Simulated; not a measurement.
# AlNaH (doublet): B97M-V, PBE0 over a scan of the distance Al1–H3, cc-pVDZ

Aim: run AlNaH (doublet) with these functionals over a scan of the distance Al1–H3, and hold them against the top wave-function level at the same points.

Computed with an electronic-structure code, Gaussian basis. Level: cc-pVDZ, all electrons in the functionals.

To be run: B97M-V, PBE0, at 1.321 Å; 1.453 Å; 1.640 Å; 1.833 Å; 1.981 Å; 2.216 Å; 2.682 Å; 3.100 Å; 3.619 Å; 4.461 Å; 5.520 Å.

35 further runs of the same task are left out: 22 for a known fault of the program, 10 that didn't finish, 3 set aside as unsound or not needed.

### 1 What is computed

The geometry derives from a PBE0/def2-TZVP stationary point (not a proven minimum). One bond is set to the value named and the two fragments are kept rigid.

3 atoms, charge 0, spin multiplicity 2.

Atoms are counted from 1 here; the program's logs count them from 0.

Bond lengths: Al1–H3 1.640 Å.

No dispersion term is added; B97M-V holds VV10 nonlocal correlation.

The geometry shown and the zero of energy belong to the point 1.640 Å. The yardstick, FCI, and other wave-function levels (R restricted, U unrestricted, valence and pair active spaces) come from earlier runs.

### 2 B97M-V, 1.321 Å

in.yaml

```yaml
crystal:
  periodic: [false, false, false]
  atoms:
    - {symbol: Al, position_ang: [0.000000, -0.407422, 0.729636]}
    - {symbol: Na, position_ang: [0.000000, -0.249365, -2.241896]}
    - {symbol: H, position_ang: [0.000000, 0.656787, 1.512259]}
basis:
  gaussian: {orbitals: cc-pVDZ}
magnetization: {spin_polarized: true, initial_magnetization: 1}
hamiltonian: {xc: {name: B97M-V}}
```

Command:

```
> dft run in.yaml --threads 1 --pin off --events-out ev --progress --plain --max-ram 2393MiB
```

The program printed, shortened:

```text
Functional definition: B97M-V
  name "B97M-V"
  cite "Mardirossian & Head-Gordon, J. Chem. Phys. 142, 074111 (2015) doi:10.1063/1.4907719"
  cite "Becke, J. Chem. Phys. 107, 8554 (1997) doi:10.1063/1.475007"
  cite "Vydrov & Van Voorhis, J. Chem. Phys. 133, 244103 (2010) doi:10.1063/1.3521275"
  # Of w^i u^j: cxij and so on, Table III.
[...]
  gx(w, u) = cx00 + cx01*u + cx02*u^2 + (cx10 + cx11*u)*w
  gss(w, u) = css00 + css02*u^2 + css10*w + (css32*w^3 + css42*w^4)*u^2
  gos(w, u) = cos00 + cos01*u + cos03*u^3 + cos10*w + cos32*w^3*u^2
[...]
      + integral(e_c_pw_mod_opposite_spin*gos(b97_w_opposite, b97_u_opposite)) + vv10(b, c)
391 factors; integrals over basis functions are off by at most 1.0e-3 eV
[...]
mean field -11024.45833546 eV, -405.1413711820 hartree, gradient 2.1e-5 eV, S^2 0.753288; 5 other end points of the search recorded, 0 dependent functions left out
reference -11024.45840621 eV, -405.1413737819 hartree; 13, 12 occupied and 28, 29 virtual orbitals, 391 factors
Total energy: -11024.45840621 eV, -405.1413737819 hartree
```

It took 13 s on 1 thread of AMD EPYC 7B13, shared host; peak memory 0.26 GiB.

From the report: ⟨S²⟩ of the determinant 0.753 (pure doublet: 0.75).

### 3 B97M-V, 1.453 Å

in.yaml

```yaml
crystal:
  periodic: [false, false, false]
  atoms:
    - {symbol: Al, position_ang: [0.000000, -0.094422, 1.323032]}
    - {symbol: Na, position_ang: [0.000000, 0.063635, -1.648500]}
    - {symbol: H, position_ang: [0.000000, 1.076128, 2.183858]}
basis:
  gaussian: {orbitals: cc-pVDZ}
magnetization: {spin_polarized: true, initial_magnetization: 1}
hamiltonian: {xc: {name: B97M-V}}
```

Same command.

The program printed, shortened:

```text
Functional definition: B97M-V
  name "B97M-V"
  cite "Mardirossian & Head-Gordon, J. Chem. Phys. 142, 074111 (2015) doi:10.1063/1.4907719"
  cite "Becke, J. Chem. Phys. 107, 8554 (1997) doi:10.1063/1.475007"
  cite "Vydrov & Van Voorhis, J. Chem. Phys. 133, 244103 (2010) doi:10.1063/1.3521275"
  # Of w^i u^j: cxij and so on, Table III.
[...]
  gx(w, u) = cx00 + cx01*u + cx02*u^2 + (cx10 + cx11*u)*w
  gss(w, u) = css00 + css02*u^2 + css10*w + (css32*w^3 + css42*w^4)*u^2
  gos(w, u) = cos00 + cos01*u + cos03*u^3 + cos10*w + cos32*w^3*u^2
[...]
      + integral(e_c_pw_mod_opposite_spin*gos(b97_w_opposite, b97_u_opposite)) + vv10(b, c)
391 factors; integrals over basis functions are off by at most 9.7e-4 eV
[...]
mean field -11025.06662350 eV, -405.1637253551 hartree, gradient 3.6e-5 eV, S^2 0.753513; 5 other end points of the search recorded, 0 dependent functions left out
reference -11025.06669460 eV, -405.1637279679 hartree; 13, 12 occupied and 28, 29 virtual orbitals, 391 factors
Total energy: -11025.06669460 eV, -405.1637279679 hartree
```

Wall time 12 s (1 thread of AMD EPYC 7B13, shared host); peak memory 0.25 GiB.

From the report: ⟨S²⟩ of the determinant 0.754 (pure doublet: 0.75).

### 4 B97M-V, 1.640 Å

in.yaml

```yaml
crystal:
  periodic: [false, false, false]
  atoms:
    - {symbol: Al, position_ang: [0.000000, -0.097406, 1.320837]}
    - {symbol: Na, position_ang: [0.000000, 0.060651, -1.650695]}
    - {symbol: H, position_ang: [0.000000, 1.224099, 2.292676]}
basis:
  gaussian: {orbitals: cc-pVDZ}
magnetization: {spin_polarized: true, initial_magnetization: 1}
hamiltonian: {xc: {name: B97M-V}}
```

Launched as before.

The program printed, shortened:

```text
Functional definition: B97M-V
  name "B97M-V"
  cite "Mardirossian & Head-Gordon, J. Chem. Phys. 142, 074111 (2015) doi:10.1063/1.4907719"
  cite "Becke, J. Chem. Phys. 107, 8554 (1997) doi:10.1063/1.475007"
  cite "Vydrov & Van Voorhis, J. Chem. Phys. 133, 244103 (2010) doi:10.1063/1.3521275"
  # Of w^i u^j: cxij and so on, Table III.
[...]
  gx(w, u) = cx00 + cx01*u + cx02*u^2 + (cx10 + cx11*u)*w
  gss(w, u) = css00 + css02*u^2 + css10*w + (css32*w^3 + css42*w^4)*u^2
  gos(w, u) = cos00 + cos01*u + cos03*u^3 + cos10*w + cos32*w^3*u^2
[...]
      + integral(e_c_pw_mod_opposite_spin*gos(b97_w_opposite, b97_u_opposite)) + vv10(b, c)
391 factors; integrals over basis functions are off by at most 1.1e-3 eV
[...]
mean field -11025.33121241 eV, -405.1734488183 hartree, gradient 3.5e-5 eV, S^2 0.754134; 8 other end points of the search recorded, 0 dependent functions left out
reference -11025.33128409 eV, -405.1734514524 hartree; 13, 12 occupied and 28, 29 virtual orbitals, 391 factors
Total energy: -11025.33128409 eV, -405.1734514524 hartree
```

Wall time 13 s (1 thread of AMD EPYC 7B13, shared host); peak memory 0.26 GiB.

From the report: ⟨S²⟩ of the determinant 0.754 (pure doublet: 0.75).

### 5 B97M-V, 1.833 Å

in.yaml

```yaml
crystal:
  periodic: [false, false, false]
  atoms:
    - {symbol: Al, position_ang: [0.000000, -0.100474, 1.318581]}
    - {symbol: Na, position_ang: [0.000000, 0.057583, -1.652951]}
    - {symbol: H, position_ang: [0.000000, 1.376207, 2.404537]}
basis:
  gaussian: {orbitals: cc-pVDZ}
magnetization: {spin_polarized: true, initial_magnetization: 1}
hamiltonian: {xc: {name: B97M-V}}
```

Same command.

The program printed, shortened:

```text
Functional definition: B97M-V
  name "B97M-V"
  cite "Mardirossian & Head-Gordon, J. Chem. Phys. 142, 074111 (2015) doi:10.1063/1.4907719"
  cite "Becke, J. Chem. Phys. 107, 8554 (1997) doi:10.1063/1.475007"
  cite "Vydrov & Van Voorhis, J. Chem. Phys. 133, 244103 (2010) doi:10.1063/1.3521275"
  # Of w^i u^j: cxij and so on, Table III.
[...]
  gx(w, u) = cx00 + cx01*u + cx02*u^2 + (cx10 + cx11*u)*w
  gss(w, u) = css00 + css02*u^2 + css10*w + (css32*w^3 + css42*w^4)*u^2
  gos(w, u) = cos00 + cos01*u + cos03*u^3 + cos10*w + cos32*w^3*u^2
[...]
      + integral(e_c_pw_mod_opposite_spin*gos(b97_w_opposite, b97_u_opposite)) + vv10(b, c)
391 factors; integrals over basis functions are off by at most 1.2e-3 eV
[...]
mean field -11025.21940118 eV, -405.1693398311 hartree, gradient 4.4e-5 eV, S^2 0.755163; 8 other end points of the search recorded, 0 dependent functions left out
reference -11025.21947340 eV, -405.1693424854 hartree; 13, 12 occupied and 28, 29 virtual orbitals, 391 factors
Total energy: -11025.21947340 eV, -405.1693424854 hartree
```

Run time: 13 s. Hardware: 1 thread of AMD EPYC 7B13, shared host; peak memory 0.26 GiB.

From the report: ⟨S²⟩ of the determinant 0.755 (pure doublet: 0.75).

From 1.640 Å: +2.6 kcal/mol.

### 6 B97M-V, 1.981 Å

in.yaml

```yaml
crystal:
  periodic: [false, false, false]
  atoms:
    - {symbol: Al, position_ang: [0.000000, -0.102832, 1.316847]}
    - {symbol: Na, position_ang: [0.000000, 0.055225, -1.654685]}
    - {symbol: H, position_ang: [0.000000, 1.493080, 2.490486]}
basis:
  gaussian: {orbitals: cc-pVDZ}
magnetization: {spin_polarized: true, initial_magnetization: 1}
hamiltonian: {xc: {name: B97M-V}}
```

Same command.

The program printed, shortened:

```text
Functional definition: B97M-V
  name "B97M-V"
  cite "Mardirossian & Head-Gordon, J. Chem. Phys. 142, 074111 (2015) doi:10.1063/1.4907719"
  cite "Becke, J. Chem. Phys. 107, 8554 (1997) doi:10.1063/1.475007"
  cite "Vydrov & Van Voorhis, J. Chem. Phys. 133, 244103 (2010) doi:10.1063/1.3521275"
  # Of w^i u^j: cxij and so on, Table III.
[...]
  gx(w, u) = cx00 + cx01*u + cx02*u^2 + (cx10 + cx11*u)*w
  gss(w, u) = css00 + css02*u^2 + css10*w + (css32*w^3 + css42*w^4)*u^2
  gos(w, u) = cos00 + cos01*u + cos03*u^3 + cos10*w + cos32*w^3*u^2
[...]
      + integral(e_c_pw_mod_opposite_spin*gos(b97_w_opposite, b97_u_opposite)) + vv10(b, c)
391 factors; integrals over basis functions are off by at most 1.2e-3 eV
[...]
mean field -11025.00806885 eV, -405.1615735115 hartree, gradient 1.2e-5 eV, S^2 0.755653; 8 other end points of the search recorded, 0 dependent functions left out
reference -11025.00814143 eV, -405.1615761785 hartree; 13, 12 occupied and 28, 29 virtual orbitals, 391 factors
Total energy: -11025.00814143 eV, -405.1615761785 hartree
```

Wall time 13 s (1 thread of AMD EPYC 7B13, shared host); peak memory 0.26 GiB.

From the report: ⟨S²⟩ of the determinant 0.756 (pure doublet: 0.75).

From 1.640 Å: +7.5 kcal/mol.

### 7 B97M-V, 2.216 Å

in.yaml

```yaml
crystal:
  periodic: [false, false, false]
  atoms:
    - {symbol: Al, position_ang: [0.000000, -0.106575, 1.314094]}
    - {symbol: Na, position_ang: [0.000000, 0.051482, -1.657438]}
    - {symbol: H, position_ang: [0.000000, 1.678655, 2.626958]}
basis:
  gaussian: {orbitals: cc-pVDZ}
magnetization: {spin_polarized: true, initial_magnetization: 1}
hamiltonian: {xc: {name: B97M-V}}
```

Launched as before.

The program printed, shortened:

```text
Functional definition: B97M-V
  name "B97M-V"
  cite "Mardirossian & Head-Gordon, J. Chem. Phys. 142, 074111 (2015) doi:10.1063/1.4907719"
  cite "Becke, J. Chem. Phys. 107, 8554 (1997) doi:10.1063/1.475007"
  cite "Vydrov & Van Voorhis, J. Chem. Phys. 133, 244103 (2010) doi:10.1063/1.3521275"
  # Of w^i u^j: cxij and so on, Table III.
[...]
  gx(w, u) = cx00 + cx01*u + cx02*u^2 + (cx10 + cx11*u)*w
  gss(w, u) = css00 + css02*u^2 + css10*w + (css32*w^3 + css42*w^4)*u^2
  gos(w, u) = cos00 + cos01*u + cos03*u^3 + cos10*w + cos32*w^3*u^2
[...]
      + integral(e_c_pw_mod_opposite_spin*gos(b97_w_opposite, b97_u_opposite)) + vv10(b, c)
391 factors; integrals over basis functions are off by at most 1.2e-3 eV
[...]
mean field -11024.58518093 eV, -405.1460326670 hartree, gradient 4.5e-5 eV, S^2 0.756008; 8 other end points of the search recorded, 0 dependent functions left out
reference -11024.58525413 eV, -405.1460353572 hartree; 13, 12 occupied and 28, 29 virtual orbitals, 391 factors
Total energy: -11024.58525413 eV, -405.1460353572 hartree
```

Run time: 12 s. Hardware: 1 thread of AMD EPYC 7B13, shared host; peak memory 0.26 GiB.

From the report: ⟨S²⟩ of the determinant 0.756 (pure doublet: 0.75).

From 1.640 Å: +17.2 kcal/mol.

### 8 B97M-V, 2.682 Å

in.yaml

```yaml
crystal:
  periodic: [false, false, false]
  atoms:
    - {symbol: Al, position_ang: [0.000000, -0.113997, 1.308636]}
    - {symbol: Na, position_ang: [0.000000, 0.044060, -1.662896]}
    - {symbol: H, position_ang: [0.000000, 2.046646, 2.897580]}
basis:
  gaussian: {orbitals: cc-pVDZ}
magnetization: {spin_polarized: true, initial_magnetization: 1}
hamiltonian: {xc: {name: B97M-V}}
```

Same command.

The program printed, shortened:

```text
Functional definition: B97M-V
  name "B97M-V"
  cite "Mardirossian & Head-Gordon, J. Chem. Phys. 142, 074111 (2015) doi:10.1063/1.4907719"
  cite "Becke, J. Chem. Phys. 107, 8554 (1997) doi:10.1063/1.475007"
  cite "Vydrov & Van Voorhis, J. Chem. Phys. 133, 244103 (2010) doi:10.1063/1.3521275"
  # Of w^i u^j: cxij and so on, Table III.
[...]
  gx(w, u) = cx00 + cx01*u + cx02*u^2 + (cx10 + cx11*u)*w
  gss(w, u) = css00 + css02*u^2 + css10*w + (css32*w^3 + css42*w^4)*u^2
  gos(w, u) = cos00 + cos01*u + cos03*u^3 + cos10*w + cos32*w^3*u^2
[...]
      + integral(e_c_pw_mod_opposite_spin*gos(b97_w_opposite, b97_u_opposite)) + vv10(b, c)
391 factors; integrals over basis functions are off by at most 7.0e-4 eV
[...]
mean field -11023.72345019 eV, -405.1143646464 hartree, gradient 2.9e-5 eV, S^2 0.755659; 12 other end points of the search recorded, 0 dependent functions left out
reference -11023.72352547 eV, -405.1143674130 hartree; 13, 12 occupied and 28, 29 virtual orbitals, 391 factors
Total energy: -11023.72352547 eV, -405.1143674130 hartree
```

Wall time 23 s (1 thread of AMD EPYC 7B13, shared host); peak memory 0.26 GiB.

From the report: ⟨S²⟩ of the determinant 0.756 (pure doublet: 0.75).

From 1.640 Å: +37.1 kcal/mol.

### 9 B97M-V, 3.100 Å

in.yaml

```yaml
crystal:
  periodic: [false, false, false]
  atoms:
    - {symbol: Al, position_ang: [0.000000, -0.120655, 1.303740]}
    - {symbol: Na, position_ang: [0.000000, 0.037402, -1.667792]}
    - {symbol: H, position_ang: [0.000000, 2.376733, 3.140327]}
basis:
  gaussian: {orbitals: cc-pVDZ}
magnetization: {spin_polarized: true, initial_magnetization: 1}
hamiltonian: {xc: {name: B97M-V}}
```

Launched as before.

The program printed, shortened:

```text
Functional definition: B97M-V
  name "B97M-V"
  cite "Mardirossian & Head-Gordon, J. Chem. Phys. 142, 074111 (2015) doi:10.1063/1.4907719"
  cite "Becke, J. Chem. Phys. 107, 8554 (1997) doi:10.1063/1.475007"
  cite "Vydrov & Van Voorhis, J. Chem. Phys. 133, 244103 (2010) doi:10.1063/1.3521275"
  # Of w^i u^j: cxij and so on, Table III.
[...]
  gx(w, u) = cx00 + cx01*u + cx02*u^2 + (cx10 + cx11*u)*w
  gss(w, u) = css00 + css02*u^2 + css10*w + (css32*w^3 + css42*w^4)*u^2
  gos(w, u) = cos00 + cos01*u + cos03*u^3 + cos10*w + cos32*w^3*u^2
[...]
      + integral(e_c_pw_mod_opposite_spin*gos(b97_w_opposite, b97_u_opposite)) + vv10(b, c)
391 factors; integrals over basis functions are off by at most 5.2e-4 eV
[...]
mean field -11023.08853472 eV, -405.0910319332 hartree, gradient 1.2e-5 eV, S^2 0.766972; 14 other end points of the search recorded, 0 dependent functions left out
reference -11023.08861093 eV, -405.0910347338 hartree; 13, 12 occupied and 28, 29 virtual orbitals, 391 factors
Total energy: -11023.08861093 eV, -405.0910347338 hartree
```

Wall time 32 s (1 thread of AMD EPYC 7B13, shared host); peak memory 0.26 GiB.

From the report: ⟨S²⟩ of the determinant 0.767 (pure doublet: 0.75).

From 1.640 Å: +51.7 kcal/mol.

### 10 B97M-V, 3.619 Å

in.yaml

```yaml
crystal:
  periodic: [false, false, false]
  atoms:
    - {symbol: Al, position_ang: [0.000000, -0.128922, 1.297660]}
    - {symbol: Na, position_ang: [0.000000, 0.029135, -1.673872]}
    - {symbol: H, position_ang: [0.000000, 2.786577, 3.441728]}
basis:
  gaussian: {orbitals: cc-pVDZ}
magnetization: {spin_polarized: true, initial_magnetization: 1}
hamiltonian: {xc: {name: B97M-V}}
```

The command is unchanged.

The program printed, shortened:

```text
Functional definition: B97M-V
  name "B97M-V"
  cite "Mardirossian & Head-Gordon, J. Chem. Phys. 142, 074111 (2015) doi:10.1063/1.4907719"
  cite "Becke, J. Chem. Phys. 107, 8554 (1997) doi:10.1063/1.475007"
  cite "Vydrov & Van Voorhis, J. Chem. Phys. 133, 244103 (2010) doi:10.1063/1.3521275"
  # Of w^i u^j: cxij and so on, Table III.
[...]
  gx(w, u) = cx00 + cx01*u + cx02*u^2 + (cx10 + cx11*u)*w
  gss(w, u) = css00 + css02*u^2 + css10*w + (css32*w^3 + css42*w^4)*u^2
  gos(w, u) = cos00 + cos01*u + cos03*u^3 + cos10*w + cos32*w^3*u^2
[...]
      + integral(e_c_pw_mod_opposite_spin*gos(b97_w_opposite, b97_u_opposite)) + vv10(b, c)
392 factors; integrals over basis functions are off by at most 5.2e-4 eV
[...]
mean field -11022.64719738 eV, -405.0748130851 hartree, gradient 2.0e-5 eV, S^2 0.953449; 11 other end points of the search recorded, 0 dependent functions left out
reference -11022.64727302 eV, -405.0748158648 hartree; 13, 12 occupied and 28, 29 virtual orbitals, 392 factors
Total energy: -11022.64727302 eV, -405.0748158648 hartree
```

Run time: 30 s. Hardware: 1 thread of AMD EPYC 7B13, shared host; peak memory 0.27 GiB.

From the report: ⟨S²⟩ of the determinant 0.953 (pure doublet: 0.75).

From 1.640 Å: +61.9 kcal/mol.

### 11 B97M-V, 4.461 Å

in.yaml

```yaml
crystal:
  periodic: [false, false, false]
  atoms:
    - {symbol: Al, position_ang: [0.000000, -0.142333, 1.287797]}
    - {symbol: Na, position_ang: [0.000000, 0.015724, -1.683735]}
    - {symbol: H, position_ang: [0.000000, 3.451489, 3.930706]}
basis:
  gaussian: {orbitals: cc-pVDZ}
magnetization: {spin_polarized: true, initial_magnetization: 1}
hamiltonian: {xc: {name: B97M-V}}
```

The command is unchanged.

The program printed, shortened:

```text
Functional definition: B97M-V
  name "B97M-V"
  cite "Mardirossian & Head-Gordon, J. Chem. Phys. 142, 074111 (2015) doi:10.1063/1.4907719"
  cite "Becke, J. Chem. Phys. 107, 8554 (1997) doi:10.1063/1.475007"
  cite "Vydrov & Van Voorhis, J. Chem. Phys. 133, 244103 (2010) doi:10.1063/1.3521275"
  # Of w^i u^j: cxij and so on, Table III.
[...]
  gx(w, u) = cx00 + cx01*u + cx02*u^2 + (cx10 + cx11*u)*w
  gss(w, u) = css00 + css02*u^2 + css10*w + (css32*w^3 + css42*w^4)*u^2
  gos(w, u) = cos00 + cos01*u + cos03*u^3 + cos10*w + cos32*w^3*u^2
[...]
      + integral(e_c_pw_mod_opposite_spin*gos(b97_w_opposite, b97_u_opposite)) + vv10(b, c)
392 factors; integrals over basis functions are off by at most 5.2e-4 eV
[...]
mean field -11022.38313626 eV, -405.0651090178 hartree, gradient 4.3e-6 eV, S^2 0.987095; 2 other end points of the search recorded, 0 dependent functions left out
reference -11022.38321003 eV, -405.0651117290 hartree; 13, 12 occupied and 28, 29 virtual orbitals, 392 factors
Total energy: -11022.38321003 eV, -405.0651117290 hartree
```

Run time: 54 s. Hardware: 1 thread of AMD EPYC 7B13, shared host; peak memory 0.26 GiB.

From the report: ⟨S²⟩ of the determinant 0.987 (pure doublet: 0.75).

From 1.640 Å: +68.0 kcal/mol.

### 12 B97M-V, 5.520 Å

in.yaml

```yaml
crystal:
  periodic: [false, false, false]
  atoms:
    - {symbol: Al, position_ang: [0.000000, -0.159201, 1.275393]}
    - {symbol: Na, position_ang: [0.000000, -0.001144, -1.696139]}
    - {symbol: H, position_ang: [0.000000, 4.287761, 4.545703]}
basis:
  gaussian: {orbitals: cc-pVDZ}
magnetization: {spin_polarized: true, initial_magnetization: 1}
hamiltonian: {xc: {name: B97M-V}}
```

The command is unchanged.

The program printed, shortened:

```text
Functional definition: B97M-V
  name "B97M-V"
  cite "Mardirossian & Head-Gordon, J. Chem. Phys. 142, 074111 (2015) doi:10.1063/1.4907719"
  cite "Becke, J. Chem. Phys. 107, 8554 (1997) doi:10.1063/1.475007"
  cite "Vydrov & Van Voorhis, J. Chem. Phys. 133, 244103 (2010) doi:10.1063/1.3521275"
  # Of w^i u^j: cxij and so on, Table III.
[...]
  gx(w, u) = cx00 + cx01*u + cx02*u^2 + (cx10 + cx11*u)*w
  gss(w, u) = css00 + css02*u^2 + css10*w + (css32*w^3 + css42*w^4)*u^2
  gos(w, u) = cos00 + cos01*u + cos03*u^3 + cos10*w + cos32*w^3*u^2
[...]
      + integral(e_c_pw_mod_opposite_spin*gos(b97_w_opposite, b97_u_opposite)) + vv10(b, c)
392 factors; integrals over basis functions are off by at most 5.2e-4 eV
[...]
mean field -11022.34950880 eV, -405.0638732317 hartree, gradient 8.7e-6 eV, S^2 0.995892; 15 other end points of the search recorded, 0 dependent functions left out
reference -11022.34958499 eV, -405.0638760316 hartree; 13, 12 occupied and 28, 29 virtual orbitals, 392 factors
Total energy: -11022.34958499 eV, -405.0638760316 hartree
```

Run time: 1.9 min. Hardware: 1 thread of AMD EPYC 7B13, shared host; peak memory 0.26 GiB.

From the report: ⟨S²⟩ of the determinant 0.996 (pure doublet: 0.75).

From 1.640 Å: +68.8 kcal/mol.

### 13 PBE0, 1.321 Å

in.yaml

```yaml
crystal:
  periodic: [false, false, false]
  atoms:
    - {symbol: Al, position_ang: [0.000000, -0.407422, 0.729636]}
    - {symbol: Na, position_ang: [0.000000, -0.249365, -2.241896]}
    - {symbol: H, position_ang: [0.000000, 0.656787, 1.512259]}
basis:
  gaussian: {orbitals: cc-pVDZ}
magnetization: {spin_polarized: true, initial_magnetization: 1}
hamiltonian: {xc: {name: PBE0}}
output: {orbitals: {seedname: orbitals}}
```

Launched as before.

The program printed, shortened:

```text
Functional definition: PBE0
  name "PBE0"
  cite "Adamo & Barone, J. Chem. Phys. 110, 6158 (1999) doi:10.1063/1.478522"
  cite "Perdew, Burke & Ernzerhof, Phys. Rev. Lett. 77, 3865 (1996) doi:10.1103/PhysRevLett.77.3865"
  parent pbe
[...]
391 factors; integrals over basis functions are off by at most 1.0e-3 eV
[...]
mean field -11021.10574653 eV, -405.0181658112 hartree, gradient 1.8e-5 eV, S^2 0.766160; 4 other end points of the search recorded, 0 dependent functions left out
reference -11021.10578297 eV, -405.0181671504 hartree; 13, 12 occupied and 28, 29 virtual orbitals, 391 factors
Total energy: -11021.10578297 eV, -405.0181671504 hartree
```

It took 2.6 s on 1 thread of AMD EPYC 7B13, shared host.

From the report: ⟨S²⟩ of the determinant 0.766 (pure doublet: 0.75).

Orbitals, density, ELF and potential are computed afterwards from the orbital file.

Frontier orbitals at PBE0/cc-pVDZ (alpha spin), with the share of their density that lies nearest to each atom:

```csv
orbital,energy (eV),lies on
HOMO,-3.64,Al1 46 %; Na2 41 %; H3 13 %
LUMO,-1.53,Al1 63 %; Na2 20 %; H3 17 %
```

ELF in a plane through or near 3 of the atoms.

Ten even steps from '0' (0.00) to '9' (1.00):
```
0000000000012456764300000000
0000000001135788887621000000
0000000012357899999852000000
0000000135688999999863000000
0000001146789999999853000000
0000000025899975588742000000
0011000002699721135531000000
0021000000399427603421000000
0120015751189136815874100000
0220028884079217638998200000
0220038275069510189999410000
0220027874058733799999610000
0241002420068635999999510000
0143000000278523799999300000
0034200001588411489986100000
0013432246887310146642000000
0001455678886310011210000000
0000124566654100000000000000
0000001223321000000000000000
0000000000000000000000000000
```
The map spans 9.7 Å across and 6.2 Å up, centred on the molecule. Atoms in the plane (x, y in Å): Al1 (0.7, 0.5), Na2 (-2.3, -0.1), H3 (1.6, -0.4).

On the surface of density 0.002 e/bohr³ the electrostatic potential runs from -1.15 V near Al1 to 4.36 V near Na2.

The spin density lies nearest to Al1 52 %; Na2 35 %; H3 13 %.

(Part 1 of 2 ends here.)
